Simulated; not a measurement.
# C₃H₃F₃: a ladder of functionals and wavefunction methods

How much do the methods differ for C₃H₃F₃? The plan is to run it at one geometry with functionals of several rungs and with coupled cluster. The yardstick is the atomisation energy at the CCSD(T) limit.

Method: functionals in def2-TZVPP, the program's frozen cores in correlated methods; program: unnamed code, Gaussian basis.

Plan: LDA (SPW92), PBE-D4, revPBE-D4, BLYP-D4, r2SCAN-D4, B97M-V, PBE0-D4, B3LYP-D4, r2SCANh-D4, r2SCAN0-D4, HSE06-D4, BHLYP-D4, CAM-B3LYP-D4, LC-ωPBE, ωB97X-V, ωB97M-V, B2PLYP, PBE-QIDH; CCSD(T)/def2-SVP; CCSD(T)/def2-TZVPP; MP2/def2-QZVPP; extrapolation to the limit; RPA on PBE.

**The experiment to reproduce.**

CRC Handbook of Chemistry and Physics reports, for the gas of C3H3F3 at 298.15 K: enthalpy of formation -614.2 kJ/mol.

How close the calculation comes is told below.

### 1 Structure used throughout

All runs share one geometry, relaxed beforehand with PBE0-D4 in a triple-zeta def2 set.

9 atoms, charge 0, spin multiplicity 1.

Atoms are counted from 1 here; the program's logs count them from 0.

Bond lengths: C1–C2 1.320 Å, C1–H7 1.083 Å, C1–H8 1.083 Å, C2–C3 1.492 Å, C2–H9 1.084 Å, C3–F4 1.342 Å, C3–F5 1.342 Å, C3–F6 1.335 Å. Angles: C2–C1–H7 121.5°, C2–C1–H8 120.9°, H7–C1–H8 117.7°, C1–C2–C3 123.3°, C1–C2–H9 122.6°, C3–C2–H9 114.1°, C2–C3–F4 111.0°, C2–C3–F5 111.0°, C2–C3–F6 113.1°, F4–C3–F5 106.7°, F4–C3–F6 107.4°, F5–C3–F6 107.4°.

### 2 LDA

This LDA is Slater exchange with PW92 correlation.

Input file in.yaml:

```yaml
crystal:
  periodic: [false, false, false]
  atoms:
    - {symbol: C, position_ang: [0.184916, -1.279462, 0.558044]}
    - {symbol: C, position_ang: [-0.498859, -0.194320, 0.244253]}
    - {symbol: C, position_ang: [0.092575, 0.961682, -0.490195]}
    - {symbol: F, position_ang: [-0.564192, 1.188525, -1.638611]}
    - {symbol: F, position_ang: [0.003264, 2.088009, 0.234548]}
    - {symbol: F, position_ang: [1.380536, 0.784578, -0.795397]}
    - {symbol: H, position_ang: [1.230018, -1.385433, 0.293460]}
    - {symbol: H, position_ang: [-0.283523, -2.096354, 1.092732]}
    - {symbol: H, position_ang: [-1.544726, -0.067225, 0.501155]}
basis:
  gaussian: {orbitals: def2-TZVPP}
hamiltonian: {xc: lda}
output: {orbitals: {seedname: orbitals}}
```

On the command line:

```
> dft run in.yaml --threads 4 --pin off --events-out ev --progress --plain --max-ram 10444MiB
```

The log of the run:

```text
Functional definition: SPW92
  name "SPW92"
  cite "Dirac, Proc. Camb. Phil. Soc. 26, 376 (1930) doi:10.1017/S0305004100016108"
  cite "Slater, Phys. Rev. 81, 385 (1951) doi:10.1103/PhysRev.81.385"
  cite "Perdew & Wang, Phys. Rev. B 45, 13244 (1992) doi:10.1103/PhysRevB.45.13244"
  exchange = slater_x
  correlation = pw_c
1185 factors; their error is unknown
mean field evaluation 1: about -11225.7839 eV, gradient 6.4e1 eV
mean field evaluation 2: about -11216.6215 eV, gradient 8.8e1 eV
mean field evaluation 4: about -11234.1338 eV, gradient 1.1e1 eV
mean field evaluation 8: about -11234.3959 eV, gradient 2.3e-1 eV
mean field evaluation 16: about -11234.3708 eV, gradient 4.3e-4 eV
mean field -11234.37076796 eV, -412.8555107927 hartree, gradient 5.2e-5 eV, S^2 0.000000; 0 other end points of the search recorded, 0 dependent functions left out
reference -11234.37079558 eV, -412.8555118074 hartree; 24, 24 occupied and 204, 204 virtual orbitals, 1185 factors
Total energy: -11234.37079558 eV, -412.8555118074 hartree
```

It took 0.95 s on 4 threads of Arm Neoverse V1, shared host; peak memory 0.25 GiB.

Atomisation energy: 4490.9 kJ/mol (free atoms -11187.826 eV, run apart). HOMO -7.78 eV, LUMO -2.12 eV.

### 3 PBE-D4 (GGA)

in.yaml, as its differences from that of step 2:

```diff
@@ -14,3 +14,3 @@
   gaussian: {orbitals: def2-TZVPP}
-hamiltonian: {xc: lda}
-output: {orbitals: {seedname: orbitals}}
+hamiltonian: {xc: pbe, dispersion: d4}
+output: {forces: true, orbitals: {seedname: orbitals}}
```

Same command.

The log of the run, cut to the lines that bear on the results:

```text
Functional definition: PBE
  name "PBE"
  cite "Perdew, Burke & Ernzerhof, Phys. Rev. Lett. 77, 3865 (1996) doi:10.1103/PhysRevLett.77.3865"
  parent pbe
[...]
1185 factors; their error is unknown
[...]
mean field -11303.25088020 eV, -415.3868082288 hartree, gradient 9.8e-6 eV, S^2 0.000000; 0 other end points of the search recorded, 0 dependent functions left out
[...]
reference -11303.25091036 eV, -415.3868093370 hartree; 24, 24 occupied and 204, 204 virtual orbitals, 1185 factors
Total energy: -11303.40294426 eV, -415.3923964797 hartree
Atom 0 at     0.184916    -1.279462     0.558044 Å, force     0.164564    -0.352045     0.124543 eV/Å
Atom 1 at    -0.498859    -0.194320     0.244253 Å, force    -0.192503     0.255553    -0.063416 eV/Å
Atom 2 at     0.092575     0.961682    -0.490195 Å, force    -0.219562    -0.477424     0.298011 eV/Å
Atom 3 at    -0.564192     1.188525    -1.638611 Å, force    -0.505264     0.126652    -0.830598 eV/Å
Atom 4 at     0.003264     2.088009     0.234548 Å, force    -0.081648     0.796001     0.563842 eV/Å
Atom 5 at     1.380536     0.784578    -0.795397 Å, force     0.929352    -0.151509    -0.208506 eV/Å
Atom 6 at     1.230018    -1.385433     0.293460 Å, force     0.217016    -0.035216    -0.052834 eV/Å
Atom 7 at    -0.283523    -2.096354     1.092732 Å, force    -0.082165    -0.183363     0.112496 eV/Å
Atom 8 at    -1.544726    -0.067225     0.501155 Å, force    -0.229789     0.021351     0.056462 eV/Å
Dipole moment:    -0.116832    -0.383182     0.219731 e Å
```

It took 1.9 s on 4 threads of Arm Neoverse V1, shared host; peak memory 0.26 GiB.

Atomisation energy: 3933.7 kJ/mol (free atoms -11262.633 eV, run apart). HOMO -7.55 eV, LUMO -1.84 eV.

### 4 revPBE-D4 (GGA)

in.yaml, as its differences from that of step 3:

```diff
@@ -14,3 +14,3 @@
   gaussian: {orbitals: def2-TZVPP}
-hamiltonian: {xc: pbe, dispersion: d4}
-output: {forces: true, orbitals: {seedname: orbitals}}
+hamiltonian: {xc: {name: revPBE}, dispersion: d4}
+output: {orbitals: {seedname: orbitals}}
```

The command is unchanged.

The log of the run:

```text
Functional definition: revPBE
  name "revPBE"
  cite "Zhang & Yang, Phys. Rev. Lett. 80, 890 (1998) doi:10.1103/PhysRevLett.80.890"
  cite "Perdew, Burke & Ernzerhof, Phys. Rev. Lett. 77, 3865 (1996) doi:10.1103/PhysRevLett.77.3865"
  parameter kappa = 1.245
  parameter beta = 0.06672455060314922
  exchange = pbe_x(kappa = kappa, mu = beta*pi^2/3)
  correlation = pbe_c(beta = beta)
1185 factors; their error is unknown
mean field evaluation 1: about -11303.4121 eV, gradient 6.2e1 eV
mean field evaluation 2: about -11295.8587 eV, gradient 8.3e1 eV
mean field evaluation 4: about -11311.0923 eV, gradient 8.9e0 eV
mean field evaluation 8: about -11311.2746 eV, gradient 2.4e-1 eV
mean field evaluation 16: about -11311.2483 eV, gradient 4.9e-4 eV
mean field -11311.24831531 eV, -415.6807085483 hartree, gradient 1.7e-5 eV, S^2 0.000000; 0 other end points of the search recorded, 0 dependent functions left out
reference -11311.24835340 eV, -415.6807099480 hartree; 24, 24 occupied and 204, 204 virtual orbitals, 1185 factors
Total energy: -11311.80291210 eV, -415.7010896043 hartree
```

It took 1.6 s on 4 threads of Arm Neoverse V1, shared host; peak memory 0.26 GiB.

With the free atoms at this level, -11272.419 eV in sum, the atomisation energy is 3800.0 kJ/mol. HOMO -7.47 eV, LUMO -1.73 eV.

### 5 BLYP-D4 (GGA)

in.yaml, as its differences from that of step 4:

```diff
@@ -14,3 +14,3 @@
   gaussian: {orbitals: def2-TZVPP}
-hamiltonian: {xc: {name: revPBE}, dispersion: d4}
+hamiltonian: {xc: {name: BLYP}, dispersion: d4}
 output: {orbitals: {seedname: orbitals}}
```

Launched as before.

The log of the run:

```text
Functional definition: BLYP
  name "BLYP"
  cite "Becke, Phys. Rev. A 38, 3098 (1988) doi:10.1103/PhysRevA.38.3098"
  cite "Lee, Yang & Parr, Phys. Rev. B 37, 785 (1988) doi:10.1103/PhysRevB.37.785"
  parameter beta = 0.0042
  parameter a = 0.04918
  parameter b = 0.132
  parameter c = 0.2533
  parameter d = 0.349
  exchange = b88_x(beta = beta)
  correlation = lyp_c(a = a, b = b, c = c, d = d)
1185 factors; their error is unknown
mean field evaluation 1: about -11303.8670 eV, gradient 6.8e1 eV
mean field evaluation 2: about -11293.3209 eV, gradient 9.6e1 eV
mean field evaluation 4: about -11312.8830 eV, gradient 1.0e1 eV
mean field evaluation 8: about -11313.1068 eV, gradient 2.6e-1 eV
mean field evaluation 16: about -11313.0788 eV, gradient 6.0e-5 eV
mean field -11313.07883903 eV, -415.7479790542 hartree, gradient 5.8e-5 eV, S^2 0.000000; 0 other end points of the search recorded, 0 dependent functions left out
reference -11313.07912828 eV, -415.7479896839 hartree; 24, 24 occupied and 204, 204 virtual orbitals, 1185 factors
Total energy: -11313.42638933 eV, -415.7607512922 hartree
```

Wall time 1.6 s (4 threads of Arm Neoverse V1, shared host); peak memory 0.26 GiB.

With the free atoms at this level, -11274.083 eV in sum, the atomisation energy is 3796.0 kJ/mol. HOMO -7.39 eV, LUMO -1.72 eV.

### 6 r2SCAN-D4 (meta-GGA)

in.yaml, as its differences from that of step 5:

```diff
@@ -14,3 +14,3 @@
   gaussian: {orbitals: def2-TZVPP}
-hamiltonian: {xc: {name: BLYP}, dispersion: d4}
-output: {orbitals: {seedname: orbitals}}
+hamiltonian: {xc: r2scan, dispersion: d4}
+output: {forces: true, orbitals: {seedname: orbitals}}
```

The command is unchanged.

The log of the run, cut to the lines that bear on the results:

```text
Functional definition: r2SCAN
  name "r2SCAN"
  cite "Furness, Kaplan, Ning, Perdew & Sun, J. Phys. Chem. Lett. 11, 8208 (2020) doi:10.1021/acs.jpclett.0c02405"
  cite "Furness, Kaplan, Ning, Perdew & Sun, J. Phys. Chem. Lett. 11, 9248 (2020) doi:10.1021/acs.jpclett.0c03077"
  parent r2scan
[...]
1185 factors; their error is unknown
[...]
mean field -11309.86544828 eV, -415.6298891220 hartree, gradient 2.8e-5 eV, S^2 0.000000; 0 other end points of the search recorded, 0 dependent functions left out
[...]
reference -11309.86545676 eV, -415.6298894337 hartree; 24, 24 occupied and 204, 204 virtual orbitals, 1185 factors
Total energy: -11309.90315628 eV, -415.6312748657 hartree
Atom 0 at     0.184916    -1.279462     0.558044 Å, force     0.106217    -0.182795     0.061644 eV/Å
Atom 1 at    -0.498859    -0.194320     0.244253 Å, force    -0.113270     0.100875    -0.012880 eV/Å
Atom 2 at     0.092575     0.961682    -0.490195 Å, force    -0.131088    -0.320664     0.195942 eV/Å
Atom 3 at    -0.564192     1.188525    -1.638611 Å, force    -0.202099     0.076968    -0.353460 eV/Å
Atom 4 at     0.003264     2.088009     0.234548 Å, force    -0.028264     0.350460     0.216530 eV/Å
Atom 5 at     1.380536     0.784578    -0.795397 Å, force     0.377816    -0.050452    -0.089917 eV/Å
Atom 6 at     1.230018    -1.385433     0.293460 Å, force    -0.021443     0.004472    -0.000148 eV/Å
Atom 7 at    -0.283523    -2.096354     1.092732 Å, force     0.010856     0.013487    -0.010337 eV/Å
Atom 8 at    -1.544726    -0.067225     0.501155 Å, force     0.001276     0.007649    -0.007374 eV/Å
Dipole moment:    -0.119095    -0.402891     0.229894 e Å
```

Run time: 3.7 s. Hardware: 4 threads of Arm Neoverse V1, shared host; peak memory 0.28 GiB.

Atomisation energy: 3806.5 kJ/mol (free atoms -11270.451 eV, run apart). HOMO -7.81 eV, LUMO -1.63 eV.

### 7 B97M-V (meta-GGA)

in.yaml, as its differences from that of step 6:

```diff
@@ -14,3 +14,3 @@
   gaussian: {orbitals: def2-TZVPP}
-hamiltonian: {xc: r2scan, dispersion: d4}
-output: {forces: true, orbitals: {seedname: orbitals}}
+hamiltonian: {xc: {name: B97M-V}}
+output: {orbitals: {seedname: orbitals}}
```

The command is unchanged.

The log of the run, cut to the lines that bear on the results:

```text
Functional definition: B97M-V
  name "B97M-V"
  cite "Mardirossian & Head-Gordon, J. Chem. Phys. 142, 074111 (2015) doi:10.1063/1.4907719"
  cite "Becke, J. Chem. Phys. 107, 8554 (1997) doi:10.1063/1.475007"
  cite "Vydrov & Van Voorhis, J. Chem. Phys. 133, 244103 (2010) doi:10.1063/1.3521275"
  # Of w^i u^j: cxij and so on, Table III.
[...]
  gx(w, u) = cx00 + cx01*u + cx02*u^2 + (cx10 + cx11*u)*w
  gss(w, u) = css00 + css02*u^2 + css10*w + (css32*w^3 + css42*w^4)*u^2
  gos(w, u) = cos00 + cos01*u + cos03*u^3 + cos10*w + cos32*w^3*u^2
[...]
      + integral(e_c_pw_mod_opposite_spin*gos(b97_w_opposite, b97_u_opposite)) + vv10(b, c)
1185 factors; their error is unknown
[...]
mean field -11312.18864862 eV, -415.7152651599 hartree, gradient 4.7e-5 eV, S^2 0.000000; 0 other end points of the search recorded, 0 dependent functions left out
reference -11312.18869351 eV, -415.7152668096 hartree; 24, 24 occupied and 204, 204 virtual orbitals, 1185 factors
Total energy: -11312.18869351 eV, -415.7152668096 hartree
```

It took 7 s on 4 threads of Arm Neoverse V1, shared host; peak memory 0.33 GiB.

Atomisation energy: 3785.8 kJ/mol (free atoms -11272.952 eV, run apart). HOMO -7.79 eV, LUMO -1.54 eV.

### 8 PBE0-D4 (hybrid)

in.yaml, as its differences from that of step 7:

```diff
@@ -14,3 +14,3 @@
   gaussian: {orbitals: def2-TZVPP}
-hamiltonian: {xc: {name: B97M-V}}
+hamiltonian: {xc: pbe0, dispersion: d4}
 output: {orbitals: {seedname: orbitals}}
```

Its log isn't repeated here (it stands with the study of this molecule's fields); it ends on a total energy of -11303.608432 eV.

With the free atoms at this level, -11264.092 eV in sum, the atomisation energy is 3812.8 kJ/mol. HOMO -8.79 eV, LUMO -0.81 eV.

### 9 B3LYP-D4 (hybrid)

B3LYP here takes the VWN-RPA correlation.

in.yaml, as its differences from that of step 8:

```diff
@@ -14,3 +14,3 @@
   gaussian: {orbitals: def2-TZVPP}
-hamiltonian: {xc: pbe0, dispersion: d4}
-output: {orbitals: {seedname: orbitals}}
+hamiltonian: {xc: {name: B3LYP}, dispersion: d4}
+output: {forces: true, orbitals: {seedname: orbitals}}
```

Same command.

The log of the run, cut to the lines that bear on the results:

```text
Functional definition: B3LYP
  name "B3LYP"
  cite "Stephens, Devlin, Chabalowski & Frisch, J. Phys. Chem. 98, 11623 (1994) doi:10.1021/j100096a001"
  cite "Becke, Phys. Rev. A 38, 3098 (1988) doi:10.1103/PhysRevA.38.3098"
  cite "Lee, Yang & Parr, Phys. Rev. B 37, 785 (1988) doi:10.1103/PhysRevB.37.785"
  cite "Vosko, Wilk & Nusair, Can. J. Phys. 58, 1200 (1980) doi:10.1139/p80-159"
[...]
1185 factors; their error is unknown
[...]
mean field -11315.07550908 eV, -415.8213553251 hartree, gradient 9.2e-6 eV, S^2 0.000000; 0 other end points of the search recorded, 0 dependent functions left out
[...]
reference -11315.07571985 eV, -415.8213630708 hartree; 24, 24 occupied and 204, 204 virtual orbitals, 1185 factors
Total energy: -11315.31867852 eV, -415.8302916370 hartree
Atom 0 at     0.184916    -1.279462     0.558044 Å, force     0.067575    -0.141706     0.053864 eV/Å
Atom 1 at    -0.498859    -0.194320     0.244253 Å, force    -0.150705    -0.036889     0.064620 eV/Å
Atom 2 at     0.092575     0.961682    -0.490195 Å, force    -0.135100    -0.259341     0.167699 eV/Å
Atom 3 at    -0.564192     1.188525    -1.638611 Å, force    -0.226387     0.077490    -0.397506 eV/Å
Atom 4 at     0.003264     2.088009     0.234548 Å, force    -0.029092     0.388108     0.249812 eV/Å
Atom 5 at     1.380536     0.784578    -0.795397 Å, force     0.437987    -0.052420    -0.107192 eV/Å
Atom 6 at     1.230018    -1.385433     0.293460 Å, force    -0.083245    -0.012344     0.026590 eV/Å
Atom 7 at    -0.283523    -2.096354     1.092732 Å, force     0.044650     0.049619    -0.038045 eV/Å
Atom 8 at    -1.544726    -0.067225     0.501155 Å, force     0.074317    -0.012518    -0.019842 eV/Å
Dipole moment:    -0.122789    -0.417910     0.238222 e Å
```

It took 3.3 s on 4 threads of Arm Neoverse V1, shared host; peak memory 0.55 GiB.

Atomisation energy: 3767.5 kJ/mol (free atoms -11276.272 eV, run apart). HOMO -8.55 eV, LUMO -1.06 eV.

### 10 r2SCANh-D4 (hybrid)

in.yaml, as its differences from that of step 9:

```diff
@@ -14,3 +14,3 @@
   gaussian: {orbitals: def2-TZVPP}
-hamiltonian: {xc: {name: B3LYP}, dispersion: d4}
-output: {forces: true, orbitals: {seedname: orbitals}}
+hamiltonian: {xc: {name: r2SCANh}, dispersion: d4}
+output: {orbitals: {seedname: orbitals}}
```

Same command.

The log of the run, cut to the lines that bear on the results:

```text
Functional definition: r2SCANh
  name "r2SCANh"
  cite "Bursch, Neugebauer, Ehlert & Grimme, J. Chem. Phys. 156, 134105 (2022) doi:10.1063/5.0086040"
  cite "Furness, Kaplan, Ning, Perdew & Sun, J. Phys. Chem. Lett. 11, 8208 (2020) doi:10.1021/acs.jpclett.0c02405"
  cite "Furness, Kaplan, Ning, Perdew & Sun, J. Phys. Chem. Lett. 11, 9248 (2020) doi:10.1021/acs.jpclett.0c03077"
  parent r2scan
[...]
1185 factors; their error is unknown
[...]
mean field -11309.26225775 eV, -415.6077222790 hartree, gradient 7.5e-5 eV, S^2 0.000000; 0 other end points of the search recorded, 0 dependent functions left out
reference -11309.26226552 eV, -415.6077225646 hartree; 24, 24 occupied and 204, 204 virtual orbitals, 1185 factors
Total energy: -11309.30142161 eV, -415.6091615242 hartree
```

Run time: 3.8 s. Hardware: 4 threads of Arm Neoverse V1, shared host; peak memory 0.5 GiB.

Atomisation energy: 3766.8 kJ/mol (free atoms -11270.262 eV, run apart). HOMO -8.27 eV, LUMO -1.25 eV.

### 11 r2SCAN0-D4 (hybrid)

in.yaml, as its differences from that of step 10:

```diff
@@ -14,3 +14,3 @@
   gaussian: {orbitals: def2-TZVPP}
-hamiltonian: {xc: {name: r2SCANh}, dispersion: d4}
+hamiltonian: {xc: {name: r2SCAN0}, dispersion: d4}
 output: {orbitals: {seedname: orbitals}}
```

The command is unchanged.

The log of the run, cut to the lines that bear on the results:

```text
Functional definition: r2SCAN0
  name "r2SCAN0"
  cite "Bursch, Neugebauer, Ehlert & Grimme, J. Chem. Phys. 156, 134105 (2022) doi:10.1063/5.0086040"
  cite "Furness, Kaplan, Ning, Perdew & Sun, J. Phys. Chem. Lett. 11, 8208 (2020) doi:10.1021/acs.jpclett.0c02405"
  cite "Furness, Kaplan, Ning, Perdew & Sun, J. Phys. Chem. Lett. 11, 9248 (2020) doi:10.1021/acs.jpclett.0c03077"
  parent r2scan
[...]
1185 factors; their error is unknown
[...]
mean field -11308.39874483 eV, -415.5759887644 hartree, gradient 7.0e-5 eV, S^2 0.000000; 0 other end points of the search recorded, 0 dependent functions left out
reference -11308.39875154 eV, -415.5759890112 hartree; 24, 24 occupied and 204, 204 virtual orbitals, 1185 factors
Total energy: -11308.44171601 eV, -415.5775679264 hartree
```

Run time: 3.7 s. Hardware: 4 threads of Arm Neoverse V1, shared host; peak memory 0.5 GiB.

With the free atoms at this level, -11269.993 eV in sum, the atomisation energy is 3709.8 kJ/mol. HOMO -8.97 eV, LUMO -0.69 eV.

### 12 HSE06-D4 (hybrid)

HSE06 is the plane-wave form, built on full-range PBE exchange.

in.yaml, as its differences from that of step 11:

```diff
@@ -14,3 +14,3 @@
   gaussian: {orbitals: def2-TZVPP}
-hamiltonian: {xc: {name: r2SCAN0}, dispersion: d4}
+hamiltonian: {xc: hse06, dispersion: d4}
 output: {orbitals: {seedname: orbitals}}
```

Launched as before.

The log of the run, cut to the lines that bear on the results:

```text
Functional definition: HSE06
  name "HSE06"
  cite "Heyd, Scuseria & Ernzerhof, J. Chem. Phys. 118, 8207 (2003) doi:10.1063/1.1564060"
  cite "Krukau, Vydrov, Izmaylov & Scuseria, J. Chem. Phys. 125, 224106 (2006) doi:10.1063/1.2404663"
  cite "Heyd & Scuseria, J. Chem. Phys. 120, 7274 (2004) doi:10.1063/1.1668634"
  cite "Ernzerhof & Perdew, J. Chem. Phys. 109, 3313 (1998) doi:10.1063/1.476928"
  cite "Perdew, Burke & Ernzerhof, Phys. Rev. Lett. 77, 3865 (1996) doi:10.1103/PhysRevLett.77.3865"
  parent pbe
[...]
  # The whole range is PBE's own exchange, as in plane waves. The composition of these papers is wPBEh.
[...]
1185 factors; their error is unknown
96 factors; integrals over basis functions are off by at most 3.3e-7 eV
[...]
mean field -11302.98575239 eV, -415.3770649616 hartree, gradient 3.3e-5 eV, S^2 0.000000; 0 other end points of the search recorded, 0 dependent functions left out
reference -11302.98578181 eV, -415.3770660425 hartree; 24, 24 occupied and 204, 204 virtual orbitals, 1185 factors
Total energy: -11303.10131897 eV, -415.3813119549 hartree
```

Run time: 2.3 s. Hardware: 4 threads of Arm Neoverse V1, shared host; peak memory 0.5 GiB.

With the free atoms at this level, -11263.543 eV in sum, the atomisation energy is 3816.8 kJ/mol. HOMO -8.38 eV, LUMO -1.19 eV.

### 13 BHLYP-D4 (hybrid)

in.yaml, as its differences from that of step 12:

```diff
@@ -14,3 +14,3 @@
   gaussian: {orbitals: def2-TZVPP}
-hamiltonian: {xc: hse06, dispersion: d4}
+hamiltonian: {xc: {name: BHLYP}, dispersion: d4}
 output: {orbitals: {seedname: orbitals}}
```

Same command.

The log of the run:

```text
Functional definition: BHLYP
  name "BHLYP"
  cite "Becke, J. Chem. Phys. 98, 1372 (1993) doi:10.1063/1.464304"
  cite "Becke, Phys. Rev. A 38, 3098 (1988) doi:10.1103/PhysRevA.38.3098"
  cite "Lee, Yang & Parr, Phys. Rev. B 37, 785 (1988) doi:10.1103/PhysRevB.37.785"
  parameter a = 0.5
  exchange = (1 - a)*b88_x + a*exact_x
  correlation = lyp_c
1365 factors; their error is unknown
mean field evaluation 1: about -11305.4264 eV, gradient 5.1e1 eV
mean field evaluation 2: about -11306.5048 eV, gradient 4.7e1 eV
mean field evaluation 4: about -11310.0214 eV, gradient 2.1e0 eV
mean field evaluation 8: about -11310.0301 eV, gradient 2.5e-2 eV
mean field evaluation 16: about -11310.1167 eV, gradient 7.7e-5 eV
mean field -11310.11667382 eV, -415.6391214906 hartree, gradient 7.7e-5 eV, S^2 0.000000; 0 other end points of the search recorded, 0 dependent functions left out
reference -11310.11681530 eV, -415.6391266896 hartree; 24, 24 occupied and 204, 204 virtual orbitals, 1365 factors
Total energy: -11310.28008216 eV, -415.6451266360 hartree
```

Run time: 2.2 s. Hardware: 4 threads of Arm Neoverse V1, shared host; peak memory 0.5 GiB.

Atomisation energy: 3602.9 kJ/mol (free atoms -11272.939 eV, run apart). HOMO -9.85 eV, LUMO 0.32 eV.

(Part 1 of 2 ends here.)
